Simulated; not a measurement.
**CH₂ (triplet): one geometry, many settings**

Aim: run CH₂ (triplet) at one geometry under a spread of methods and options, and see what each costs and gives.

Method: the settings change from run to run; program: unnamed code, Gaussian basis.

25 further runs of the same task are left out: 6 that didn't finish, 19 set aside as unsound or not needed. Runs told in other sessions of the task aren't counted.

### 1 The geometry

The geometry is a PBE0/def2-TZVP stationary point (not a proven minimum).

3 atoms, charge 0, spin multiplicity 3.

Atoms are counted from 1 here; the program's logs count them from 0.

Bond lengths: C1–H2 1.079 Å, C1–H3 1.079 Å. Angles: H2–C1–H3 134.8°.

### 2 NEVPT2(4,4)/def2-mTZVP

in.yaml

```yaml
crystal:
  periodic: [false, false, false]
  atoms:
    - {symbol: C, position_ang: [0.000000, -0.059567, 0.000000]}
    - {symbol: H, position_ang: [0.000000, 0.354901, -0.996161]}
    - {symbol: H, position_ang: [0.000000, 0.354901, 0.996161]}
basis:
  gaussian: {orbitals: def2-mTZVP}
magnetization: {spin_polarized: false, initial_magnetization: 2}
correlation: {method: sc_nevpt2, electrons: all, active_space: {window: {electrons: 4, orbitals: 4}}}
scf: {lower_state_search: light}
```

Command:

```
dft run in.yaml --threads 1 --pin off --events-out ev --progress --plain --max-ram 2393MiB
```

What it wrote:

```text
Functional definition: HF
  name "HF"
  cite "Fock, Z. Phys. 61, 126 (1930) doi:10.1007/BF01340294"
  parent pbe
  exchange = exact_x
  correlation = 0
247 factors; integrals over basis functions are off by at most 1.2e-3 eV
mean field evaluation 1: about -1058.5902 eV, gradient 1.0e1 eV
mean field evaluation 2: about -1058.5911 eV, gradient 1.0e1 eV
mean field evaluation 4: about -1059.2544 eV, gradient 5.8e-1 eV
mean field evaluation 8: about -1059.2586 eV, gradient 4.7e-4 eV
mean field -1059.25861242 eV, -38.9270360153 hartree, gradient 3.8e-6 eV, S^2 2.000000; 0 other end points of the search recorded, 0 dependent functions left out
reference -1059.25861242 eV, -38.9270360153 hartree; 5, 3 occupied and 20, 22 virtual orbitals, 247 factors
state -1059.74861380 eV, -38.9450432338 hartree
state -1059.74861380 eV, -38.9450432338 hartree; corrected -1062.23313958 eV, -39.0363478720 hartree
Total energy: -1062.23313958 eV, -39.0363478720 hartree
```

Wall time 0.21 s (1 thread of Arm Neoverse V1, shared host).

From the report: 18 determinants; active occupations 1.98, 1.00, 1.00, 0.02.

### 3 CISDT/cc-pVDZ

in.yaml

```yaml
crystal:
  periodic: [false, false, false]
  atoms:
    - {symbol: C, position_ang: [0.000000, -0.059567, 0.000000]}
    - {symbol: H, position_ang: [0.000000, 0.354901, -0.996161]}
    - {symbol: H, position_ang: [0.000000, 0.354901, 0.996161]}
basis:
  gaussian: {orbitals: cc-pVDZ}
magnetization: {spin_polarized: false, initial_magnetization: 2}
hamiltonian: {pseudopotentials: {relativity: none}}
correlation: {active_space: {ras: {orbitals: [2, 2, 19], electrons: 6, max_holes: 3, max_particles: 3}, fixed_orbitals: true}}
```

Launched as before.

What it wrote:

```text
Functional definition: HF
  name "HF"
  cite "Fock, Z. Phys. 61, 126 (1930) doi:10.1007/BF01340294"
  parent pbe
  exchange = exact_x
  correlation = 0
219 factors; integrals over basis functions are off by at most 1.4e-3 eV
mean field evaluation 1: about -1058.5167 eV, gradient 9.6e0 eV
mean field evaluation 2: about -1058.5166 eV, gradient 9.6e0 eV
mean field evaluation 4: about -1059.0975 eV, gradient 5.2e-1 eV
mean field evaluation 8: about -1059.1015 eV, gradient 4.0e-4 eV
mean field -1059.10145345 eV, -38.9212605294 hartree, gradient 1.5e-6 eV, S^2 2.000000; 0 other end points of the search recorded, 0 dependent functions left out
reference -1059.10145345 eV, -38.9212605294 hartree; 5, 3 occupied and 19, 21 virtual orbitals, 219 factors
state -1062.32575600 eV, -39.0397514626 hartree
Total energy: -1062.32575600 eV, -39.0397514626 hartree
```

Run time: 0.72 s. Hardware: 1 thread of Arm Neoverse V1, shared host.

From the report: 42,602 determinants.

### 4 HF (UHF)/6-31G

in.yaml

```yaml
crystal:
  periodic: [false, false, false]
  atoms:
    - {symbol: C, position_ang: [0.000000, -0.059567, 0.000000]}
    - {symbol: H, position_ang: [0.000000, 0.354901, -0.996161]}
    - {symbol: H, position_ang: [0.000000, 0.354901, 0.996161]}
basis:
  gaussian: {orbitals: 6-31G, point_charges: [{charge: -1.00, position_ang: [2.657, -0.724, 0.096]}]}
magnetization: {spin_polarized: true, initial_magnetization: 2}
hamiltonian: {xc: hf}
accuracy: high
scf: {lower_state_search: off}
output: {orbitals: {seedname: orbitals}}
```

Launched as before.

What it wrote:

```text
Functional definition: HF
  name "HF"
  cite "Fock, Z. Phys. 61, 126 (1930) doi:10.1007/BF01340294"
  parent pbe
  exchange = exact_x
  correlation = 0
these checks for a lower state are left out or cut short: stability, starts, cluster_reference, orbital_swaps, neighbouring_geometries, increment
294 factors; integrals over basis functions are off by at most 2.8e-9 eV
mean field evaluation 1: about -1058.1290 eV, gradient 7.7e0 eV
mean field evaluation 2: about -1058.1285 eV, gradient 7.6e0 eV
mean field evaluation 4: about -1058.7081 eV, gradient 9.2e-1 eV
mean field evaluation 8: about -1058.7230 eV, gradient 4.9e-3 eV
mean field -1058.72304008 eV, -38.9073540947 hartree, gradient 5.7e-8 eV, S^2 2.018794; 0 other end points of the search recorded, 0 dependent functions left out
reference -1058.72304008 eV, -38.9073540947 hartree; 5, 3 occupied and 8, 10 virtual orbitals, 294 factors
Total energy: -1058.72304008 eV, -38.9073540947 hartree
Checks for a lower state left out: stability, starts, cluster_reference, orbital_swaps, neighbouring_geometries, increment
```

Wall time 0.09 s (1 thread of Arm Neoverse V1, shared host).

From the report: ⟨S²⟩ of the determinant 2.019 (pure triplet: 2.00).

### 5 CISD/6-31G

in.yaml

```yaml
crystal:
  periodic: [false, false, false]
  atoms:
    - {symbol: C, position_ang: [0.000000, -0.059567, 0.000000]}
    - {symbol: H, position_ang: [0.000000, 0.354901, -0.996161]}
    - {symbol: H, position_ang: [0.000000, 0.354901, 0.996161]}
basis:
  gaussian: {orbitals: 6-31G, fitting: {mean_field: def2-universal-jkfit}}
magnetization: {spin_polarized: false, initial_magnetization: 2}
correlation: {active_space: {ras: {orbitals: [2, 2, 8], electrons: 6, max_holes: 2, max_particles: 2}, fixed_orbitals: true}}
output: {forces: true}
```

Launched as before.

What it wrote, cut to the lines that bear on the results:

```text
Functional definition: HF
  name "HF"
  cite "Fock, Z. Phys. 61, 126 (1930) doi:10.1007/BF01340294"
  parent pbe
[...]
111 factors; integrals over basis functions are off by at most 4.4e-2 eV
[...]
mean field -1058.70472116 eV, -38.9066808868 hartree, gradient 6.4e-7 eV, S^2 2.000000; 0 other end points of the search recorded, 0 dependent functions left out
reference -1058.70472116 eV, -38.9066808868 hartree; 5, 3 occupied and 8, 10 virtual orbitals, 111 factors
state -1060.63871076 eV, -38.9777536936 hartree
[...]
Total energy: -1060.63871076 eV, -38.9777536936 hartree
Atom 0 at     0.000000    -0.059567     0.000000 Å, force     0.000000    -0.397354     0.000000 eV/Å
Atom 1 at     0.000000     0.354901    -0.996161 Å, force     0.000000     0.198677    -0.230578 eV/Å
Atom 2 at     0.000000     0.354901     0.996161 Å, force    -0.000000     0.198677     0.230578 eV/Å
Dipole moment:    -0.000000     0.120420    -0.000000 e Å
```

Run time: 0.18 s. Hardware: 1 thread of Arm Neoverse V1, shared host.

From the report: 738 determinants.

### 6 BCCD on ROHF/def2-TZVP

in.yaml

```yaml
crystal:
  periodic: [false, false, false]
  atoms:
    - {symbol: C, position_ang: [0.000000, -0.059567, 0.000000]}
    - {symbol: H, position_ang: [0.000000, 0.354901, -0.996161]}
    - {symbol: H, position_ang: [0.000000, 0.354901, 0.996161]}
basis:
  gaussian: {orbitals: def2-TZVP}
magnetization: {spin_polarized: false, initial_magnetization: 2}
correlation: {method: bccd, electrons: outside_noble_gas}
output: {forces: true}
```

Launched as before.

What it wrote, cut to the lines that bear on the results:

```text
Functional definition: HF
  name "HF"
  cite "Fock, Z. Phys. 61, 126 (1930) doi:10.1007/BF01340294"
  parent pbe
[...]
298 factors; integrals over basis functions are off by at most 9.5e-4 eV
[...]
mean field -1059.40585632 eV, -38.9324471287 hartree, gradient 2.8e-6 eV, S^2 2.000000; 0 other end points of the search recorded, 0 dependent functions left out
1 core orbitals not correlated: weight in the atoms' cores, before any rotation towards them, 1.000 or more for the frozen orbitals, at most 0.000 for the correlated occupied ones
reference -1059.40585632 eV, -38.9324471287 hartree; 4, 2 occupied and 38, 40 virtual orbitals, 298 factors
second order -3.12413657 eV of doubles, -0.08156363 eV of singles
cycle   1  -3.62508240 eV  change   -4.2e-1 eV  update   3.9e-2
[...]
cycle   9  -3.74439477 eV  change   -2.9e-6 eV  update   4.0e-6
[...]
Total energy: -1063.15025109 eV, -39.0700510984 hartree
Atom 0 at     0.000000    -0.059567     0.000000 Å, force    -0.000000    -0.077843    -0.000000 eV/Å
Atom 1 at     0.000000     0.354901    -0.996161 Å, force    -0.000000     0.038922     0.026468 eV/Å
Atom 2 at     0.000000     0.354901     0.996161 Å, force    -0.000000     0.038922    -0.026468 eV/Å
Dipole moment:     0.000000     0.132984    -0.000000 e Å
```

It took 1.5 s on 1 thread of Arm Neoverse V1, shared host.

From the report: correlation -3.7444 eV; largest double amplitude 0.03.

### 7 NEVPT2(2,8)/cc-pVDZ

Edit in.yaml of step 6 so:

```diff
@@ -7,5 +7,4 @@
 basis:
-  gaussian: {orbitals: def2-TZVP}
+  gaussian: {orbitals: cc-pVDZ}
 magnetization: {spin_polarized: false, initial_magnetization: 2}
-correlation: {method: bccd, electrons: outside_noble_gas}
-output: {forces: true}
+correlation: {method: sc_nevpt2, electrons: outside_noble_gas, active_space: {window: {electrons: 2, orbitals: 8}, states: [{multiplicity: 3, weights: [1, 1, 1, 0.5]}]}}
```

Launched as before.

What it wrote, cut to the lines that bear on the results:

```text
Functional definition: HF
  name "HF"
  cite "Fock, Z. Phys. 61, 126 (1930) doi:10.1007/BF01340294"
  parent pbe
[...]
405 factors; integrals over basis functions are off by at most 1.9e-7 eV
[...]
mean field -1059.10146132 eV, -38.9212608186 hartree, gradient 1.5e-6 eV, S^2 2.000000; 0 other end points of the search recorded, 0 dependent functions left out
reference -1059.10146132 eV, -38.9212608186 hartree; 5, 3 occupied and 19, 21 virtual orbitals, 405 factors
state -1058.90591350 eV, -38.9140745688 hartree
state -1051.64174207 eV, -38.6471211928 hartree
state -1050.31057744 eV, -38.5982017948 hartree
state -1049.80780883 eV, -38.5797253892 hartree
state -1058.90591350 eV, -38.9140745688 hartree; corrected -1061.70920306 eV, -39.0170935603 hartree
state -1051.64174207 eV, -38.6471211928 hartree; corrected -1054.17755003 eV, -38.7403104163 hartree
state -1050.31057744 eV, -38.5982017948 hartree; corrected -1052.95779599 eV, -38.6954852823 hartree
state -1049.80780883 eV, -38.5797253892 hartree; corrected -1052.31434692 eV, -38.6718389651 hartree
Total energy: -1055.71477787 eV, -38.7968024975 hartree
```

It took 0.48 s on 1 thread of Arm Neoverse V1, shared host.

From the report: 16 determinants; active occupations (of the averaged states) 0.71, 0.57, 0.57, 0.14, 0.00, 0.00, 0.00, 0.00.

### 8 HF (UHF)/aug-cc-pVDZ

in.yaml

```yaml
crystal:
  periodic: [false, false, false]
  atoms:
    - {symbol: C, position_ang: [0.000000, -0.059567, 0.000000]}
    - {symbol: H, position_ang: [0.000000, 0.354901, -0.996161]}
    - {symbol: H, position_ang: [0.000000, 0.354901, 0.996161]}
basis:
  gaussian: {orbitals: aug-cc-pVDZ}
magnetization: {spin_polarized: true, initial_magnetization: 2}
hamiltonian: {xc: hf}
scf: {lower_state_search: off}
output: {forces: true, orbitals: {seedname: orbitals}}
```

Launched as before.

What it wrote, cut to the lines that bear on the results:

```text
Functional definition: HF
  name "HF"
  cite "Fock, Z. Phys. 61, 126 (1930) doi:10.1007/BF01340294"
  parent pbe
[...]
406 factors; integrals over basis functions are off by at most 9.6e-4 eV
[...]
mean field -1059.28844258 eV, -38.9281322534 hartree, gradient 1.6e-6 eV, S^2 2.016357; 0 other end points of the search recorded, 0 dependent functions left out
[...]
reference -1059.28844258 eV, -38.9281322534 hartree; 5, 3 occupied and 36, 38 virtual orbitals, 406 factors
Total energy: -1059.28844258 eV, -38.9281322534 hartree
Atom 0 at     0.000000    -0.059567     0.000000 Å, force     0.000000    -0.191829    -0.000000 eV/Å
Atom 1 at     0.000000     0.354901    -0.996161 Å, force    -0.000000     0.095914     0.075306 eV/Å
Atom 2 at     0.000000     0.354901     0.996161 Å, force    -0.000000     0.095914    -0.075306 eV/Å
Dipole moment:     0.000000     0.120814     0.000000 e Å
Checks for a lower state left out: stability, starts, cluster_reference, orbital_swaps, neighbouring_geometries, increment
```

It took 0.18 s on 1 thread of Arm Neoverse V1, shared host.

From the report: ⟨S²⟩ of the determinant 2.016 (pure triplet: 2.00).

### 9 MP2 on UHF/STO-3G

in.yaml

```yaml
crystal:
  periodic: [false, false, false]
  atoms:
    - {symbol: C, position_ang: [0.000000, -0.059567, 0.000000]}
    - {symbol: H, position_ang: [0.000000, 0.354901, -0.996161]}
    - {symbol: H, position_ang: [0.000000, 0.354901, 0.996161]}
basis:
  gaussian: {orbitals: STO-3G}
magnetization: {spin_polarized: true, initial_magnetization: 2}
hamiltonian: {pseudopotentials: {relativity: scalar}}
correlation: {method: mp2, electrons: all}
scf: {lower_state_search: light}
output: {forces: true}
```

Launched as before.

What it wrote, cut to the lines that bear on the results:

```text
Functional definition: HF
  name "HF"
  cite "Fock, Z. Phys. 61, 126 (1930) doi:10.1007/BF01340294"
  parent pbe
[...]
85 factors; integrals over basis functions are off by at most 9.1e-6 eV
[...]
mean field -1046.15362087 eV, -38.4454364586 hartree, gradient 7.8e-7 eV, S^2 2.019412; 0 other end points of the search recorded, 0 dependent functions left out
reference -1046.15362087 eV, -38.4454364586 hartree; 5, 3 occupied and 2, 4 virtual orbitals, 85 factors
second order -0.64165000 eV of doubles, -0.00000000 eV of singles
[...]
Total energy: -1046.79527087 eV, -38.4690166611 hartree
Relativity: scalar
Atom 0 at     0.000000    -0.059567     0.000000 Å, force     0.000000    -1.376832    -0.000000 eV/Å
Atom 1 at     0.000000     0.354901    -0.996161 Å, force     0.000000     0.688416    -0.297159 eV/Å
Atom 2 at     0.000000     0.354901     0.996161 Å, force    -0.000000     0.688416     0.297159 eV/Å
Dipole moment:    -0.000000     0.050412     0.000000 e Å
```

Wall time 0.06 s (1 thread of Arm Neoverse V1, shared host).

From the report: ⟨S²⟩ of the determinant 2.019 (pure triplet: 2.00).

### 10 CCSDT(Q)/B on ROHF/cc-pVDZ

in.yaml

```yaml
crystal:
  periodic: [false, false, false]
  atoms:
    - {symbol: C, position_ang: [0.000000, -0.059567, 0.000000]}
    - {symbol: H, position_ang: [0.000000, 0.354901, -0.996161]}
    - {symbol: H, position_ang: [0.000000, 0.354901, 0.996161]}
basis:
  gaussian: {orbitals: cc-pVDZ}
magnetization: {spin_polarized: false, initial_magnetization: 2}
correlation: {method: ccsdt_q_b, electrons: valence}
```

Same command.

What it wrote, cut to the lines that bear on the results:

```text
Functional definition: HF
  name "HF"
  cite "Fock, Z. Phys. 61, 126 (1930) doi:10.1007/BF01340294"
  parent pbe
[...]
405 factors; integrals over basis functions are off by at most 1.9e-7 eV
[...]
mean field -1059.10146132 eV, -38.9212608186 hartree, gradient 1.5e-6 eV, S^2 2.000000; 0 other end points of the search recorded, 0 dependent functions left out
1 core orbitals not correlated: weight in the atoms' cores, before any rotation towards them, 1.000 or more for the frozen orbitals, at most 0.000 for the correlated occupied ones
reference -1059.10146132 eV, -38.9212608186 hartree; 4, 2 occupied and 19, 21 virtual orbitals, 405 factors
second order -2.58051405 eV of doubles, -0.07812514 eV of singles
cycle   1  -3.08471934 eV  change   -4.2e-1 eV  update   4.1e-2
[...]
cycle  13  -3.27799873 eV  change    3.6e-7 eV  update   1.3e-7
perturbative correction -0.00200428 eV, -0.0000736558 hartree
Total energy: -1062.38146432 eV, -39.0417987057 hartree
```

Wall time 2.6 s (1 thread of Arm Neoverse V1, shared host).

From the report: correlation -3.2800 eV; T1 0.020; largest double amplitude 0.04.

### 11 The runs in one table

Where basis and cores are those of an earlier FCI/cc-pVDZ run (-1062.3815 eV), and the records show the same count of frozen orbitals and kind of state, the miss against it is given; a blank cell means that this couldn't be shown.

```
                                       level         correlated  functions  energy (eV)  from FCI (meV)    time
                      NEVPT2(4,4)/def2-mTZVP                all         25   -1062.2331                  0.21 s
                               CISDT/cc-pVDZ  outside noble gas         24   -1062.3258                  0.72 s
      HF (UHF)/6-31G (beside a point charge)                            13   -1058.7230                  0.09 s
                                  CISD/6-31G            valence         13   -1060.6387                  0.18 s
                      BCCD on ROHF/def2-TZVP  outside noble gas         43   -1063.1503                   1.5 s
NEVPT2(2,8)/cc-pVDZ (mean of several states)  outside noble gas         24   -1055.7148                  0.48 s
                        HF (UHF)/aug-cc-pVDZ                            41   -1059.2884                  0.18 s
          MP2 on UHF/STO-3G (relativity set)                all          7   -1046.7953                  0.06 s
                  CCSDT(Q)/B on ROHF/cc-pVDZ            valence         24   -1062.3815             0.1   2.6 s
```

### 12 Summary of results

| quantity | value |
| --- | --- |
| runs | 9 |
| quickest | MP2 on UHF/STO-3G (relativity set), 0.06 s |
| slowest | CCSDT(Q)/B on ROHF/cc-pVDZ, 2.6 s |

In words: Total energies in different bases, with other cores or another treatment of relativity can't be set against each other. CCSDT(Q)/B on ROHF/cc-pVDZ took 43 times as long as MP2 on UHF/STO-3G (relativity set); the jobs differ in more than the method.
